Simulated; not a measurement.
# CHAl+ (doublet): from Hartree-Fock to the top rungs, cc-pVTZ

How much of the correlation energy of CHAl+ (doublet) does each wave-function method recover here?

The runs use an electronic-structure code, Gaussian basis; cc-pVTZ, core rule «outside noble gas», up to 6 orbitals frozen.

The runs, in order: UHF; CCSD(T) on ROHF; CCSD(T) on UHF; BCCD(T) on ROHF; CCSDT(Q) on ROHF; CCSDT(Q) on UHF.

13 further runs of the same task are left out: 2 for a known fault of the program, 8 that didn't finish, 3 set aside as unsound or not needed.

## 1. What is computed

The geometry is a PBE0/def2-TZVP stationary point (not a proven minimum) of the parent state, kept for this charge and spin.

3 atoms, charge 1, spin multiplicity 2.

Atoms are counted from 1 here; the program's logs count them from 0.

Bond lengths: Al1–C2 1.850 Å, C2–H3 1.096 Å. Angles: Al1–C2–H3 134.6°.

In the tables R marks a restricted open-shell determinant and U an unrestricted one; energies count from the table's Hartree-Fock row.

## 2. UHF

Input file in.yaml:

```yaml
crystal:
  periodic: [false, false, false]
  atoms:
    - {symbol: Al, position_ang: [0.000000, 0.033682, 0.621048]}
    - {symbol: C, position_ang: [0.000000, -0.124908, -1.222629]}
    - {symbol: H, position_ang: [0.000000, 0.586788, -2.055880]}
basis:
  gaussian: {orbitals: cc-pVTZ}
total_charge: 1
magnetization: {spin_polarized: true, initial_magnetization: 1}
hamiltonian: {xc: hf}
output: {orbitals: {seedname: orbitals}}
```

Command:

```
dft run in.yaml --threads 1 --pin off --events-out ev --progress --plain --max-ram 2393MiB
```

What it wrote:

```text
Functional definition: HF
  name "HF"
  cite "Fock, Z. Phys. 61, 126 (1930) doi:10.1007/BF01340294"
  parent pbe
  exchange = exact_x
  correlation = 0
619 factors; their error is unknown
mean field evaluation 1: about -7609.0999 eV, gradient 3.3e1 eV
mean field evaluation 2: about -7609.3500 eV, gradient 3.3e1 eV
mean field evaluation 4: about -7617.6125 eV, gradient 2.8e0 eV
mean field evaluation 8: about -7617.8013 eV, gradient 8.2e-1 eV
mean field evaluation 16: about -7619.4168 eV, gradient 1.8e-1 eV
mean field evaluation 32: about -7619.4168 eV, gradient 1.2e-3 eV
mean field evaluation 64: about -7618.9103 eV, gradient 1.7e-5 eV
mean field evaluation 96: about -7616.8220 eV, gradient 2.8e0 eV
mean field evaluation 128: about -7613.3143 eV, gradient 4.7e0 eV
mean field evaluation 160: about -7614.3530 eV, gradient 6.7e0 eV
mean field evaluation 192: about -7617.1380 eV, gradient 4.2e0 eV
mean field evaluation 224: about -7617.9156 eV, gradient 2.6e-2 eV
mean field evaluation 256: about -7616.9626 eV, gradient 9.8e-4 eV
mean field -7619.41683600 eV, -280.0084040968 hartree, gradient 1.5e-5 eV, S^2 1.700009; 8 other end points of the search recorded, 0 dependent functions left out
reference -7619.41683600 eV, -280.0084040968 hartree; 10, 9 occupied and 68, 69 virtual orbitals, 619 factors
Total energy: -7619.41683600 eV, -280.0084040968 hartree
```

It took 3.2 s on 1 thread of Arm Neoverse V2, shared host.

From the report: ⟨S²⟩ of the determinant 1.700 (pure doublet: 0.75). The determinant is far from a pure spin state, so its energy mixes those of several spin states (harmless only where they are near-degenerate, as at dissociation).

## 3. CCSD(T) on ROHF

in.yaml, as its differences from that of step 2:

```diff
@@ -9,4 +9,3 @@
 total_charge: 1
-magnetization: {spin_polarized: true, initial_magnetization: 1}
-hamiltonian: {xc: hf}
-output: {orbitals: {seedname: orbitals}}
+magnetization: {spin_polarized: false, initial_magnetization: 1}
+correlation: {method: ccsd_t, electrons: outside_noble_gas}
```

Launched as before.

What it wrote (excerpt; [...] marks lines left out):

```text
Functional definition: HF
  name "HF"
  cite "Fock, Z. Phys. 61, 126 (1930) doi:10.1007/BF01340294"
  parent pbe
[...]
473 factors; integrals over basis functions are off by at most 1.1e-3 eV
[...]
mean field -7617.80852424 eV, -279.9492997299 hartree, gradient 5.2e-6 eV, S^2 0.750000; 11 other end points of the search recorded, 0 dependent functions left out
[...]
determinant -7617.80852424 eV, -279.9492997299 hartree, with singles and doubles -7623.44150851 eV, -280.1563080834 hartree
determinant -7617.62148868 eV, -279.9424262996 hartree, with singles and doubles -7622.66664166 eV, -280.1278322519 hartree
determinant -7616.88141516 eV, -279.9152290994 hartree, with singles and doubles -7621.96385300 eV, -280.1020052451 hartree
unrestricted determinant -7619.41701365 eV, -280.0084106252 hartree, S^2 1.7000
6 core orbitals not correlated: weight in the atoms' cores, before any rotation towards them, 1.000 or more for the frozen orbitals, at most 0.000 for the correlated occupied ones
reference -7617.80852424 eV, -279.9492997299 hartree; 4, 3 occupied and 68, 69 virtual orbitals, 473 factors
second order -4.38333552 eV of doubles, -0.07585111 eV of singles
cycle   1  -5.49900449 eV  change   -3.1e-1 eV  update   3.5e-2
[...]
cycle  22  -5.70489387 eV  change    2.3e-6 eV  update   1.8e-6
perturbative correction -0.22651120 eV, -0.0083241330 hartree
Total energy: -7623.73992931 eV, -280.1672748457 hartree
```

Wall time 11 s (1 thread of Arm Neoverse V2, shared host).

From the report: correlation -5.9314 eV; T1 0.207; largest double amplitude 0.14.

## 4. CCSD(T) on UHF

in.yaml, as its differences from that of step 3:

```diff
@@ -9,3 +9,3 @@
 total_charge: 1
-magnetization: {spin_polarized: false, initial_magnetization: 1}
+magnetization: {spin_polarized: true, initial_magnetization: 1}
 correlation: {method: ccsd_t, electrons: outside_noble_gas}
```

Same command.

What it wrote (excerpt; [...] marks lines left out):

```text
Functional definition: HF
  name "HF"
  cite "Fock, Z. Phys. 61, 126 (1930) doi:10.1007/BF01340294"
  parent pbe
[...]
473 factors; integrals over basis functions are off by at most 1.1e-3 eV
[...]
mean field -7619.41701365 eV, -280.0084106252 hartree, gradient 2.4e-6 eV, S^2 1.700009; 16 other end points of the search recorded, 0 dependent functions left out
determinant -7619.41701365 eV, -280.0084106252 hartree, with singles and doubles -7623.62665457 eV, -280.1631120758 hartree
determinant -7618.91149060 eV, -279.9898329959 hartree, with singles and doubles -7623.35519576 eV, -280.1531361486 hartree
determinant -7618.64975859 eV, -279.9802145220 hartree, with singles and doubles -7623.02323067 eV, -280.1409366564 hartree
determinant -7617.79565570 eV, -279.9488268196 hartree, with singles and doubles -7622.70833996 eV, -280.1293646363 hartree
[...]
determinant -7616.06666842 eV, -279.8852877090 hartree, with singles and doubles -7621.15845638 eV, -280.0724074652 hartree
determinant -7619.41701365 eV, -280.0084106252 hartree, with singles and doubles -7623.58793095 eV, -280.1616890088 hartree
determinant -7618.91149060 eV, -279.9898329959 hartree, with singles and doubles -7623.32125750 eV, -280.1518889402 hartree
determinant -7617.91583679 eV, -279.9532433932 hartree, with singles and doubles -7623.41249127 eV, -280.1552417197 hartree
6 core orbitals not correlated: weight in the atoms' cores, before any rotation towards them, 1.000 or more for the frozen orbitals, at most 0.000 for the correlated occupied ones
reference -7619.41701365 eV, -280.0084106252 hartree; 4, 3 occupied and 68, 69 virtual orbitals, 473 factors
second order -3.52688982 eV of doubles, -0.00000000 eV of singles
cycle   1  -4.17091674 eV  change    5.5e-7 eV  update   4.4e-6
perturbative correction -0.16427091 eV, -0.0060368448 hartree
Total energy: -7623.75220131 eV, -280.1677258332 hartree
```

It took 19 s on 1 thread of Arm Neoverse V2, shared host; peak memory 0.28 GiB.

From the report: ⟨S²⟩ of the determinant 1.700 (pure doublet: 0.75); correlation -4.3352 eV; T1 0.035; largest double amplitude 0.05. The determinant is far from a pure spin state, so its energy mixes those of several spin states (harmless only where they are near-degenerate, as at dissociation).

## 5. BCCD(T) on ROHF

in.yaml, as its differences from that of step 4:

```diff
@@ -9,3 +9,3 @@
 total_charge: 1
-magnetization: {spin_polarized: true, initial_magnetization: 1}
-correlation: {method: ccsd_t, electrons: outside_noble_gas}
+magnetization: {spin_polarized: false, initial_magnetization: 1}
+correlation: {method: bccd_t, electrons: outside_noble_gas}
```

Launched as before.

What it wrote (excerpt; [...] marks lines left out):

```text
Functional definition: HF
  name "HF"
  cite "Fock, Z. Phys. 61, 126 (1930) doi:10.1007/BF01340294"
  parent pbe
[...]
473 factors; integrals over basis functions are off by at most 1.1e-3 eV
[...]
mean field -7617.80852424 eV, -279.9492997299 hartree, gradient 5.2e-6 eV, S^2 0.750000; 11 other end points of the search recorded, 0 dependent functions left out
[...]
determinant -7617.80852424 eV, -279.9492997299 hartree, with singles and doubles -7623.44150851 eV, -280.1563080834 hartree
determinant -7617.62148868 eV, -279.9424262996 hartree, with singles and doubles -7622.66664166 eV, -280.1278322519 hartree
determinant -7616.88141516 eV, -279.9152290994 hartree, with singles and doubles -7621.96385300 eV, -280.1020052451 hartree
unrestricted determinant -7619.41701365 eV, -280.0084106252 hartree, S^2 1.7000
6 core orbitals not correlated: weight in the atoms' cores, before any rotation towards them, 1.000 or more for the frozen orbitals, at most 0.000 for the correlated occupied ones
reference -7617.80852424 eV, -279.9492997299 hartree; 4, 3 occupied and 68, 69 virtual orbitals, 473 factors
second order -4.38333552 eV of doubles, -0.07585111 eV of singles
cycle   1  -5.51342031 eV  change   -3.3e-1 eV  update   8.7e-2
[...]
cycle  18  -5.76687243 eV  change    1.0e-6 eV  update   7.6e-6
perturbative correction -0.17426460 eV, -0.0064041059 hartree
Total energy: -7623.74966128 eV, -280.1676324889 hartree
```

Wall time 14 s (1 thread of Arm Neoverse V2, shared host); peak memory 0.32 GiB.

From the report: correlation -5.9411 eV; largest double amplitude 0.05.

## 6. CCSDT(Q) on ROHF

in.yaml, as its differences from that of step 5:

```diff
@@ -10,2 +10,2 @@
 magnetization: {spin_polarized: false, initial_magnetization: 1}
-correlation: {method: bccd_t, electrons: outside_noble_gas}
+correlation: {method: ccsdt_q, electrons: outside_noble_gas}
```

Launched as before.

What it wrote (excerpt; [...] marks lines left out):

```text
Functional definition: HF
  name "HF"
  cite "Fock, Z. Phys. 61, 126 (1930) doi:10.1007/BF01340294"
  parent pbe
[...]
935 factors; integrals over basis functions are off by at most 1.6e-7 eV
[...]
mean field -7617.80853404 eV, -279.9493000901 hartree, gradient 7.9e-7 eV, S^2 0.750000; 11 other end points of the search recorded, 0 dependent functions left out
[...]
determinant -7617.80853404 eV, -279.9493000901 hartree, with singles and doubles -7623.44153604 eV, -280.1563090950 hartree
determinant -7617.62149711 eV, -279.9424266094 hartree, with singles and doubles -7622.66666651 eV, -280.1278331654 hartree
determinant -7616.88142480 eV, -279.9152294538 hartree, with singles and doubles -7621.96387952 eV, -280.1020062198 hartree
unrestricted determinant -7619.41702514 eV, -280.0084110476 hartree, S^2 1.7000
6 core orbitals not correlated: weight in the atoms' cores, before any rotation towards them, 1.000 or more for the frozen orbitals, at most 0.000 for the correlated occupied ones
reference -7617.80853404 eV, -279.9493000901 hartree; 4, 3 occupied and 68, 69 virtual orbitals, 935 factors
second order -4.38335087 eV of doubles, -0.07585122 eV of singles
cycle   1  -4.94285152 eV  change   -4.8e-1 eV  update   1.4e-1
[...]
cycle  48  -5.98027567 eV  change   -3.3e-7 eV  update   6.3e-7
perturbative correction -0.01676143 eV, -0.0006159711 hartree
Total energy: -7623.80557114 eV, -280.1696871384 hartree
```

It took 3.1 min on 1 thread of Arm Neoverse V2, shared host; peak memory 0.89 GiB.

From the report: correlation -5.9970 eV; T1 0.140; largest double amplitude 0.32.

## 7. CCSDT(Q) on UHF

in.yaml, as its differences from that of step 6:

```diff
@@ -9,3 +9,3 @@
 total_charge: 1
-magnetization: {spin_polarized: false, initial_magnetization: 1}
+magnetization: {spin_polarized: true, initial_magnetization: 1}
 correlation: {method: ccsdt_q, electrons: outside_noble_gas}
```

The command is unchanged.

What it wrote (excerpt; [...] marks lines left out):

```text
Functional definition: HF
  name "HF"
  cite "Fock, Z. Phys. 61, 126 (1930) doi:10.1007/BF01340294"
  parent pbe
[...]
935 factors; integrals over basis functions are off by at most 1.6e-7 eV
[...]
mean field -7619.41702514 eV, -280.0084110476 hartree, gradient 2.3e-6 eV, S^2 1.700010; 16 other end points of the search recorded, 0 dependent functions left out
determinant -7619.41702514 eV, -280.0084110476 hartree, with singles and doubles -7623.62667408 eV, -280.1631127927 hartree
determinant -7618.91150151 eV, -279.9898333969 hartree, with singles and doubles -7623.35521488 eV, -280.1531368509 hartree
determinant -7618.64976977 eV, -279.9802149328 hartree, with singles and doubles -7623.02325040 eV, -280.1409373816 hartree
determinant -7617.79566490 eV, -279.9488271578 hartree, with singles and doubles -7622.70836924 eV, -280.1293657123 hartree
[...]
determinant -7619.41702514 eV, -280.0084110476 hartree, with singles and doubles -7623.58793866 eV, -280.1616892922 hartree
determinant -7618.91150151 eV, -279.9898333969 hartree, with singles and doubles -7623.32126529 eV, -280.1518892265 hartree
determinant -7617.91584680 eV, -279.9532437611 hartree, with singles and doubles -7623.41251419 eV, -280.1552425618 hartree
6 core orbitals not correlated: weight in the atoms' cores, before any rotation towards them, 1.000 or more for the frozen orbitals, at most 0.000 for the correlated occupied ones
reference -7619.41702514 eV, -280.0084110476 hartree; 4, 3 occupied and 68, 69 virtual orbitals, 935 factors
second order -3.52689897 eV of doubles, -0.00000000 eV of singles
cycle   1  -3.93859629 eV  change   -4.1e-1 eV  update   6.2e-2
[...]
cycle  54  -4.37979990 eV  change   -7.6e-8 eV  update   2.0e-7
perturbative correction -0.01090912 eV, -0.0004009028 hartree
Total energy: -7623.80773416 eV, -280.1697666280 hartree
```

It took 3.5 min on 1 thread of Arm Neoverse V2, shared host; peak memory 0.82 GiB.

From the report: ⟨S²⟩ of the determinant 1.700 (pure doublet: 0.75); correlation -4.3907 eV; T1 0.052; largest double amplitude 0.13. The determinant is far from a pure spin state, so its energy mixes those of several spin states (harmless only where they are near-degenerate, as at dissociation).

## 8. Misses and costs

The yardstick is UCCSDT(Q), where the cluster series has nearly closed. Rows without a time come out of other runs: HF, MP2 and CCSD of CCSD(T), CCSDT of CCSDT(Q).

| method | energy from the lowest RHF (meV) | from UCCSDT(Q) (meV) | time |
| --- | --- | --- | --- |
| RHF | 0.0 | +5999.2 |  |
| UHF | -1608.5 | +4390.7 |  |
| RMP2 | -4459.2 | +1540.0 |  |
| UMP2 | -5135.4 | +863.8 |  |
| RCCSD | -5704.9 | +294.3 |  |
| UCCSD | -5779.4 | +219.8 |  |
| RCCSD(T) | -5931.4 | +67.8 | 11 s |
| UCCSD(T) | -5943.7 | +55.5 | 19 s |
| BCCD(T) | -5941.1 | +58.1 | 14 s |
| RCCSDT | -5980.3 | +18.9 |  |
| UCCSDT | -5988.3 | +10.9 |  |
| RCCSDT(Q) | -5997.0 | +2.2 | 3.1 min |
| UCCSDT(Q) | -5999.2 | 0 | 3.5 min |

Among the levels timed on like hardware and quicker than the yardstick, those that no quicker one beats, quickest first: RCCSD(T) (11 s, +67.8 meV); BCCD(T) (14 s, +58.1 meV); UCCSD(T) (19 s, +55.5 meV); RCCSDT(Q) (3.1 min, +2.2 meV).

## 9. What came out

| quantity | value |
| --- | --- |
| UCCSDT(Q) below the RHF energy | -5.9992 eV |
| RMP2 from UCCSDT(Q) | +1540.0 meV |
| UMP2 from UCCSDT(Q) | +863.8 meV |
| RCCSD from UCCSDT(Q) | +294.3 meV |
| RCCSD(T) from UCCSDT(Q) | +67.8 meV |
| UCCSD(T) from UCCSDT(Q) | +55.5 meV |
| RCCSDT(Q) from UCCSDT(Q) | +2.2 meV |
| levels within 1 kcal/mol (43 meV) | RCCSDT, UCCSDT, RCCSDT(Q) |
| T1 diagnostic | 0.207 |

RCCSD(T) misses by +67.8 meV, 1.1 % of the correlation energy. These misses are within one basis, not against nature; the frozen cores of restricted and unrestricted runs differ, which can shift their rows.

RCCSDT(Q) reaches 2.2 meV from the reference in 3.1 min, where UCCSDT(Q) took 3.5 min; the quickest level in the cost chart, RCCSD(T), takes 11 s and misses by 67.8 meV.
